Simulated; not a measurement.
# BH₄+ (triplet): correlated methods under varied settings at distance B1–H5 = 1.132 Å

What do other methods and options give for BH₄+ (triplet) at this geometry, and how long do they take?

Computed with an electronic-structure code, Gaussian basis. Level: the settings change from run to run.

17 further runs of the same task are left out: 12 that didn't finish, 5 set aside as unsound or not needed.

## (1) What is computed

The geometry derives from a PBE0/def2-TZVP stationary point (not a proven minimum). One bond is set to the value named and the two fragments are kept rigid.

5 atoms, charge 1, spin multiplicity 3.

Atoms are counted from 1 here; the program's logs count them from 0.

Bond lengths: B1–H2 1.256 Å, B1–H3 1.256 Å, B1–H4 1.256 Å, B1–H5 1.132 Å. Angles: H2–B1–H3 65.3°, H2–B1–H4 135.2°, H2–B1–H5 135.2°, H3–B1–H4 135.2°, H3–B1–H5 135.2°, H4–B1–H5 65.3°.

Coordinates:

```
B     0.0033   -0.0033   -0.0070
H     0.4757    0.4830    1.0503
H    -0.4825   -0.4741    1.0512
H    -0.4687    0.4681   -1.0713
H     0.4406   -0.4420   -0.9545
```

## (2) BCCD on UHF/cc-pVDZ

Input file in.yaml:

```yaml
crystal:
  periodic: [false, false, false]
  atoms:
    - {symbol: B, position_ang: [0.003254, -0.003264, -0.007049]}
    - {symbol: H, position_ang: [0.475728, 0.483030, 1.050255]}
    - {symbol: H, position_ang: [-0.482537, -0.474149, 1.051196]}
    - {symbol: H, position_ang: [-0.468659, 0.468138, -1.071326]}
    - {symbol: H, position_ang: [0.440568, -0.442006, -0.954512]}
basis:
  gaussian: {orbitals: cc-pVDZ}
total_charge: 1
magnetization: {spin_polarized: true, initial_magnetization: 2}
correlation: {method: bccd, electrons: outside_noble_gas, diis_vectors: 2}
output: {forces: true}
```

On the command line:

```bash
$ dft run in.yaml --threads 1 --pin off --events-out ev --progress --plain --max-ram 2393MiB
```

Output, cut to the lines that bear on the results:

```text
Functional definition: HF
  name "HF"
  cite "Fock, Z. Phys. 61, 126 (1930) doi:10.1007/BF01340294"
  parent pbe
[...]
305 factors; integrals over basis functions are off by at most 1.7e-3 eV
[...]
mean field -720.79440312 eV, -26.4887057426 hartree, gradient 1.6e-6 eV, S^2 2.011286; 0 other end points of the search recorded, 0 dependent functions left out
1 core orbitals not correlated: weight in the atoms' cores, before any rotation towards them, 1.000 or more for the frozen orbitals, at most 0.000 for the correlated occupied ones
reference -720.79440312 eV, -26.4887057426 hartree; 4, 2 occupied and 29, 31 virtual orbitals, 305 factors
second order -2.31289519 eV of doubles, -0.00000000 eV of singles
cycle   1  -2.78164590 eV  change   -4.7e-1 eV  update   4.7e-2
[...]
cycle  11  -2.95225695 eV  change    1.0e-7 eV  update   2.4e-6
[...]
Total energy: -723.74666007 eV, -26.5971991843 hartree
Atom 0 at     0.003254    -0.003264    -0.007049 Å, force    -0.999040     1.002946     2.821284 eV/Å
Atom 1 at     0.475728     0.483030     1.050255 Å, force     0.046541     0.131162     0.131840 eV/Å
Atom 2 at    -0.482537    -0.474149     1.051196 Å, force    -0.131085    -0.046263     0.132014 eV/Å
Atom 3 at    -0.468659     0.468138    -1.071326 Å, force    -0.223789     0.223761    -0.287048 eV/Å
Atom 4 at     0.440568    -0.442006    -0.954512 Å, force     1.307372    -1.311605    -2.798090 eV/Å
Dipole moment:    -0.025287     0.025321     0.005624 e Å
```

It took 1 s on 1 thread of Arm Neoverse V1, shared host.

From the report: ⟨S²⟩ of the determinant 2.011 (pure triplet: 2.00); correlation -2.9523 eV; largest double amplitude 0.03.

## (3) CCSD(T) on UHF/6-31G

Changes to in.yaml since step 2:

```diff
@@ -9,6 +9,6 @@
 basis:
-  gaussian: {orbitals: cc-pVDZ}
+  gaussian: {orbitals: 6-31G}
 total_charge: 1
 magnetization: {spin_polarized: true, initial_magnetization: 2}
-correlation: {method: bccd, electrons: outside_noble_gas, diis_vectors: 2}
-output: {forces: true}
+correlation: {method: ccsd_t, electrons: valence}
+scf: {lower_state_search: off}
```

Same command.

Output, cut to the lines that bear on the results:

```text
Functional definition: HF
  name "HF"
  cite "Fock, Z. Phys. 61, 126 (1930) doi:10.1007/BF01340294"
  parent pbe
[...]
254 factors; integrals over basis functions are off by at most 4.9e-4 eV
[...]
mean field -719.86126306 eV, -26.4544134779 hartree, gradient 2.4e-6 eV, S^2 2.003512; 0 other end points of the search recorded, 0 dependent functions left out
1 core orbitals not correlated: weight in the atoms' cores, before any rotation towards them, 1.000 or more for the frozen orbitals, at most 0.000 for the correlated occupied ones
reference -719.86126306 eV, -26.4544134779 hartree; 4, 2 occupied and 12, 14 virtual orbitals, 254 factors
second order -1.43782856 eV of doubles, -0.00000000 eV of singles
cycle   1  -1.78533160 eV  change   -3.5e-1 eV  update   4.4e-2
[...]
cycle  10  -1.94830088 eV  change    4.5e-6 eV  update   1.0e-6
perturbative correction -0.02501378 eV, -0.0009192393 hartree
Total energy: -721.83457771 eV, -26.5269314539 hartree
Checks for a lower state left out: stability, starts, cluster_reference, orbital_swaps, neighbouring_geometries, increment
```

Run time: 0.24 s. Hardware: 1 thread of Arm Neoverse V1, shared host.

From the report: ⟨S²⟩ of the determinant 2.004 (pure triplet: 2.00); correlation -1.9733 eV; T1 0.008; largest double amplitude 0.04.

## (4) MRCISD+Q(2,5)/cc-pVDZ

Changes to in.yaml since step 3:

```diff
@@ -9,6 +9,5 @@
 basis:
-  gaussian: {orbitals: 6-31G}
+  gaussian: {orbitals: cc-pVDZ, point_charges: [{charge: 1.00, position_ang: [4.848, 0.496, -0.549]}]}
 total_charge: 1
-magnetization: {spin_polarized: true, initial_magnetization: 2}
-correlation: {method: ccsd_t, electrons: valence}
-scf: {lower_state_search: off}
+magnetization: {spin_polarized: false, initial_magnetization: 2}
+correlation: {method: fic_mrcisd_q, electrons: valence, active_space: {window: {electrons: 2, orbitals: 5}}}
```

The command is unchanged.

Output, cut to the lines that bear on the results:

```text
Functional definition: HF
  name "HF"
  cite "Fock, Z. Phys. 61, 126 (1930) doi:10.1007/BF01340294"
  parent pbe
[...]
305 factors; integrals over basis functions are off by at most 9.6e-4 eV
[...]
mean field -717.79766631 eV, -26.3785776962 hartree, gradient 7.9e-7 eV, S^2 2.000000; 0 other end points of the search recorded, 0 dependent functions left out
reference -717.79766631 eV, -26.3785776962 hartree; 5, 3 occupied and 29, 31 virtual orbitals, 305 factors
state -717.84141080 eV, -26.3801852766 hartree
contracted CI cycle   1: correlation 0.00000000 eV, 0.0000000000 hartree, residual 1.37e1 eV
contracted CI cycle   2: correlation -2.90005657 eV, -0.1065751131 hartree, residual 2.08e0 eV
contracted CI cycle   3: correlation -2.97627264 eV, -0.1093760021 hartree, residual 5.13e-1 eV
contracted CI cycle   4: correlation -2.98162975 eV, -0.1095728724 hartree, residual 1.43e-1 eV
contracted CI cycle   5: correlation -2.98208795 eV, -0.1095897109 hartree, residual 4.20e-2 eV
contracted CI cycle   6: correlation -2.98213044 eV, -0.1095912723 hartree, residual 1.31e-2 eV
contracted CI cycle   7: correlation -2.98213387 eV, -0.1095913983 hartree, residual 3.48e-3 eV
contracted CI cycle   8: correlation -2.98213415 eV, -0.1095914088 hartree, residual 1.22e-3 eV
state -717.84141080 eV, -26.3801852766 hartree; corrected -720.99405496 eV, -26.4960428125 hartree
WARN: 1 active orbitals are nearly empty or full. The corrections depend on them more than the energy does, and are more stable in an active space without them
Total energy: -720.99405496 eV, -26.4960428125 hartree
```

Wall time 0.63 s (1 thread of Arm Neoverse V1, shared host).

From the report: 25 determinants; active occupations 1.00, 1.00, 0.00, 0.00, 0.00. The report marks this result as in doubt.

## (5) CCSDT(Q) on ROHF/cc-pVDZ

Changes to in.yaml since step 4:

```diff
@@ -9,5 +9,5 @@
 basis:
-  gaussian: {orbitals: cc-pVDZ, point_charges: [{charge: 1.00, position_ang: [4.848, 0.496, -0.549]}]}
+  gaussian: {orbitals: cc-pVDZ}
 total_charge: 1
 magnetization: {spin_polarized: false, initial_magnetization: 2}
-correlation: {method: fic_mrcisd_q, electrons: valence, active_space: {window: {electrons: 2, orbitals: 5}}}
+correlation: {method: ccsdt_q, electrons: valence, diis_vectors: 2}
```

Same command.

Output, cut to the lines that bear on the results:

```text
Functional definition: HF
  name "HF"
  cite "Fock, Z. Phys. 61, 126 (1930) doi:10.1007/BF01340294"
  parent pbe
[...]
623 factors; integrals over basis functions are off by at most 1.7e-7 eV
[...]
mean field -720.63855651 eV, -26.4829784853 hartree, gradient 1.1e-6 eV, S^2 2.000000; 0 other end points of the search recorded, 0 dependent functions left out
[...]
1 core orbitals not correlated: weight in the atoms' cores, before any rotation towards them, 1.000 or more for the frozen orbitals, at most 0.000 for the correlated occupied ones
reference -720.63855651 eV, -26.4829784853 hartree; 4, 2 occupied and 29, 31 virtual orbitals, 623 factors
second order -2.39069782 eV of doubles, -0.10052757 eV of singles
cycle   1  -2.95118914 eV  change   -4.6e-1 eV  update   4.7e-2
[...]
cycle  15  -3.17654451 eV  change    1.7e-7 eV  update   6.5e-7
perturbative correction -0.00099912 eV, -0.0000367168 hartree
Total energy: -723.81610013 eV, -26.5997510596 hartree
```

It took 5.5 s on 1 thread of Arm Neoverse V1, shared host.

From the report: correlation -3.1775 eV; T1 0.017; largest double amplitude 0.03.

## (6) CASSCF(8,7)/cc-pVDZ

Changes to in.yaml since step 5:

```diff
@@ -12,2 +12,3 @@
 magnetization: {spin_polarized: false, initial_magnetization: 2}
-correlation: {method: ccsdt_q, electrons: valence, diis_vectors: 2}
+hamiltonian: {pseudopotentials: {relativity: scalar}}
+correlation: {active_space: {window: {electrons: 8, orbitals: 7}}}
```

Launched as before.

Output:

```text
Functional definition: HF
  name "HF"
  cite "Fock, Z. Phys. 61, 126 (1930) doi:10.1007/BF01340294"
  parent pbe
  exchange = exact_x
  correlation = 0
305 factors; integrals over basis functions are off by at most 1.7e-3 eV
mean field evaluation 1: about -720.2353 eV, gradient 1.1e1 eV
mean field evaluation 2: about -720.2358 eV, gradient 1.1e1 eV
mean field evaluation 4: about -720.8111 eV, gradient 4.3e-1 eV
mean field evaluation 8: about -720.8126 eV, gradient 9.1e-7 eV
mean field -720.81256841 eV, -26.4893733047 hartree, gradient 1.1e-6 eV, S^2 2.000000; 0 other end points of the search recorded, 0 dependent functions left out
reference -720.81256841 eV, -26.4893733047 hartree; 5, 3 occupied and 29, 31 virtual orbitals, 305 factors
state -721.49970881 eV, -26.5146252487 hartree
the orbitals are reached from a further start. From the first start the search ends at -721.48244722 eV, -26.5139908969 hartree
Total energy: -721.49970881 eV, -26.5146252487 hartree
Relativity: scalar
```

Run time: 3.9 s. Hardware: 1 thread of Arm Neoverse V1, shared host.

From the report: 1,225 determinants; active occupations 2.00, 2.00, 1.97, 1.00, 1.00, 0.02, 0.01.

## (7) CASSCF(6,6)/def2-mTZVP

Changes to in.yaml since step 6:

```diff
@@ -9,6 +9,5 @@
 basis:
-  gaussian: {orbitals: cc-pVDZ}
+  gaussian: {orbitals: def2-mTZVP}
 total_charge: 1
 magnetization: {spin_polarized: false, initial_magnetization: 2}
-hamiltonian: {pseudopotentials: {relativity: scalar}}
-correlation: {active_space: {window: {electrons: 8, orbitals: 7}}}
+correlation: {active_space: {window: {electrons: 6, orbitals: 6}}}
```

Same command.

Output:

```text
Functional definition: HF
  name "HF"
  cite "Fock, Z. Phys. 61, 126 (1930) doi:10.1007/BF01340294"
  parent pbe
  exchange = exact_x
  correlation = 0
321 factors; integrals over basis functions are off by at most 9.5e-4 eV
mean field evaluation 1: about -719.7873 eV, gradient 1.3e1 eV
mean field evaluation 2: about -719.7924 eV, gradient 1.3e1 eV
mean field evaluation 4: about -720.4903 eV, gradient 5.6e-1 eV
mean field evaluation 8: about -720.4922 eV, gradient 2.9e-4 eV
mean field -720.49224433 eV, -26.4776016118 hartree, gradient 9.5e-7 eV, S^2 2.000000; 0 other end points of the search recorded, 0 dependent functions left out
reference -720.49224433 eV, -26.4776016118 hartree; 5, 3 occupied and 26, 28 virtual orbitals, 321 factors
state -721.17219399 eV, -26.5025893012 hartree
Total energy: -721.17219399 eV, -26.5025893012 hartree
```

It took 0.87 s on 1 thread of Arm Neoverse V1, shared host.

From the report: 400 determinants; active occupations 1.99, 1.98, 1.00, 1.00, 0.02, 0.01.

## (8) BCCD/cc-pVDZ

Changes to in.yaml since step 7:

```diff
@@ -9,5 +9,7 @@
 basis:
-  gaussian: {orbitals: def2-mTZVP}
+  gaussian: {orbitals: cc-pVDZ, point_charges: [{charge: 0.50, position_ang: [3.409, -0.597, -0.505]}]}
 total_charge: 1
-magnetization: {spin_polarized: false, initial_magnetization: 2}
-correlation: {active_space: {window: {electrons: 6, orbitals: 6}}}
+magnetization: {spin_polarized: true, initial_magnetization: 2}
+hamiltonian: {xc: {name: PBE}}
+correlation: {method: bccd, electrons: all, diis_vectors: 2}
+accuracy: high
```

Same command.

Output, cut to the lines that bear on the results:

```text
Functional definition: PBE
  name "PBE"
  cite "Perdew, Burke & Ernzerhof, Phys. Rev. Lett. 77, 3865 (1996) doi:10.1103/PhysRevLett.77.3865"
  parent pbe
[...]
730 factors; integrals over basis functions are off by at most 2.8e-9 eV
[...]
mean field -723.37199592 eV, -26.5834305310 hartree, gradient 2.8e-8 eV, S^2 2.003319; 0 other end points of the search recorded, 0 dependent functions left out
reference -718.68172067 eV, -26.4110660948 hartree; 5, 3 occupied and 29, 31 virtual orbitals, 730 factors
second order -2.47217469 eV of doubles, -0.11383018 eV of singles
cycle   1  -3.02774593 eV  change   -4.4e-1 eV  update   4.2e-2
[...]
cycle  23  -3.17317612 eV  change  -8.7e-11 eV  update  4.9e-10
Total energy: -721.85489679 eV, -26.5276781663 hartree
```

It took 2.5 s on 1 thread of Arm Neoverse V1, shared host.

From the report: ⟨S²⟩ of the determinant 2.003 (pure triplet: 2.00); correlation -3.1732 eV; largest double amplitude 0.03.

## (9) BCCD(T) on ROHF/6-31G*

Input file in.yaml:

```yaml
crystal:
  periodic: [false, false, false]
  atoms:
    - {symbol: B, position_ang: [0.003254, -0.003264, -0.007049]}
    - {symbol: H, position_ang: [0.475728, 0.483030, 1.050255]}
    - {symbol: H, position_ang: [-0.482537, -0.474149, 1.051196]}
    - {symbol: H, position_ang: [-0.468659, 0.468138, -1.071326]}
    - {symbol: H, position_ang: [0.440568, -0.442006, -0.954512]}
basis:
  gaussian: {orbitals: "6-31G*"}
total_charge: 1
magnetization: {spin_polarized: false, initial_magnetization: 2}
correlation: {method: bccd_t, electrons: outside_noble_gas}
scf: {lower_state_search: off}
output: {forces: true}
```

Same command.

Output, cut to the lines that bear on the results:

```text
Functional definition: HF
  name "HF"
  cite "Fock, Z. Phys. 61, 126 (1930) doi:10.1007/BF01340294"
  parent pbe
[...]
267 factors; integrals over basis functions are off by at most 6.1e-4 eV
[...]
mean field -720.33895275 eV, -26.4719682502 hartree, gradient 6.7e-7 eV, S^2 2.000000; 0 other end points of the search recorded, 0 dependent functions left out
1 core orbitals not correlated: weight in the atoms' cores, before any rotation towards them, 1.000 or more for the frozen orbitals, at most 0.000 for the correlated occupied ones
reference -720.33895275 eV, -26.4719682502 hartree; 4, 2 occupied and 18, 20 virtual orbitals, 267 factors
second order -1.99095175 eV of doubles, -0.06423742 eV of singles
cycle   1  -2.44718723 eV  change   -3.9e-1 eV  update   4.4e-2
[...]
cycle  10  -2.59851899 eV  change   -1.8e-7 eV  update   1.9e-6
perturbative correction -0.04615476 eV, -0.0016961563 hartree
[...]
Total energy: -722.98362650 eV, -26.5691582179 hartree
Atom 0 at     0.003254    -0.003264    -0.007049 Å, force    -0.953146     0.956868     2.687076 eV/Å
Atom 1 at     0.475728     0.483030     1.050255 Å, force     0.119492     0.200676    -0.240791 eV/Å
Atom 2 at    -0.482537    -0.474149     1.051196 Å, force    -0.201048    -0.119500    -0.240476 eV/Å
Atom 3 at    -0.468659     0.468138    -1.071326 Å, force    -0.265798     0.266179     0.081534 eV/Å
Atom 4 at     0.440568    -0.442006    -0.954512 Å, force     1.300500    -1.304223    -2.287343 eV/Å
Dipole moment:    -0.025703     0.025736     0.004003 e Å
Checks for a lower state left out: starts, cluster_reference, orbital_swaps, neighbouring_geometries, increment
```

Run time: 0.66 s. Hardware: 1 thread of Arm Neoverse V1, shared host.

From the report: correlation -2.6447 eV; largest double amplitude 0.04.

## (10) CCSD(T) on UHF/6-31G

Changes to in.yaml since step 9:

```diff
@@ -9,7 +9,7 @@
 basis:
-  gaussian: {orbitals: "6-31G*"}
+  gaussian: {orbitals: 6-31G}
 total_charge: 1
-magnetization: {spin_polarized: false, initial_magnetization: 2}
-correlation: {method: bccd_t, electrons: outside_noble_gas}
-scf: {lower_state_search: off}
+magnetization: {spin_polarized: true, initial_magnetization: 2}
+correlation: {method: ccsd_t, electrons: all, diis_vectors: 4}
+scf: {lower_state_search: full}
 output: {forces: true}
```

Launched as before.

Output, cut to the lines that bear on the results:

```text
Functional definition: HF
  name "HF"
  cite "Fock, Z. Phys. 61, 126 (1930) doi:10.1007/BF01340294"
  parent pbe
[...]
254 factors; integrals over basis functions are off by at most 4.9e-4 eV
[...]
mean field -719.86126306 eV, -26.4544134779 hartree, gradient 2.4e-6 eV, S^2 2.003512; 2 other end points of the search recorded, 0 dependent functions left out
reference -719.86126306 eV, -26.4544134779 hartree; 5, 3 occupied and 12, 14 virtual orbitals, 254 factors
second order -1.47193666 eV of doubles, -0.00000000 eV of singles
cycle   1  -1.81925998 eV  change   -3.5e-1 eV  update   4.4e-2
[...]
cycle  10  -1.98177286 eV  change   -7.9e-8 eV  update   1.5e-6
perturbative correction -0.02560734 eV, -0.0009410524 hartree
[...]
Total energy: -721.86864326 eV, -26.5281833397 hartree
Atom 0 at     0.003254    -0.003264    -0.007049 Å, force    -0.946738     0.950434     2.668379 eV/Å
Atom 1 at     0.475728     0.483030     1.050255 Å, force     0.173714     0.253684    -0.118571 eV/Å
Atom 2 at    -0.482537    -0.474149     1.051196 Å, force    -0.253997    -0.173542    -0.118152 eV/Å
Atom 3 at    -0.468659     0.468138    -1.071326 Å, force    -0.327304     0.327630    -0.046270 eV/Å
Atom 4 at     0.440568    -0.442006    -0.954512 Å, force     1.354325    -1.358206    -2.385387 eV/Å
Dipole moment:    -0.024983     0.025014     0.002253 e Å
```

Wall time 0.46 s (1 thread of Arm Neoverse V1, shared host).

From the report: ⟨S²⟩ of the determinant 2.004 (pure triplet: 2.00); correlation -2.0074 eV; T1 0.007; largest double amplitude 0.04.

## (11) The runs in one table

Where basis and cores are those of an earlier FCI/cc-pVDZ run (-723.8161 eV), and the state is the same kind, the miss against it is given. † marks a result that the program doubts.

```csv
level,correlated,functions,energy (eV),from FCI (meV),time
BCCD on UHF/cc-pVDZ,outside noble gas,34,-723.7467,69.4,1 s
CCSD(T) on UHF/6-31G,valence,17,-721.8346,,0.24 s
"MRCISD+Q(2,5)/cc-pVDZ (beside a point charge) †",valence,34,-720.9941,,0.63 s
CCSDT(Q) on ROHF/cc-pVDZ,valence,34,-723.8161,0.0,5.5 s
"CASSCF(8,7)/cc-pVDZ (relativity set)",,34,-721.4997,,3.9 s
"CASSCF(6,6)/def2-mTZVP",,31,-721.1722,,0.87 s
"BCCD/cc-pVDZ (beside a point charge, on PBE orbitals)",all,34,-721.8549,,2.5 s
BCCD(T) on ROHF/6-31G*,outside noble gas,23,-722.9836,,0.66 s
CCSD(T) on UHF/6-31G,all,17,-721.8686,,0.46 s
```

## (12) What came out

```
quantity                            value
    runs                                9
quickest     CCSD(T) on UHF/6-31G, 0.24 s
 slowest  CCSDT(Q) on ROHF/cc-pVDZ, 5.5 s
```

In words: Total energies in different bases, with other cores or another treatment of relativity can't be set against each other. CCSDT(Q) on ROHF/cc-pVDZ took 23 times as long as CCSD(T) on UHF/6-31G; the jobs differ in more than the method. Among the correlated runs with a miss given, it spans -0 to +69 meV.
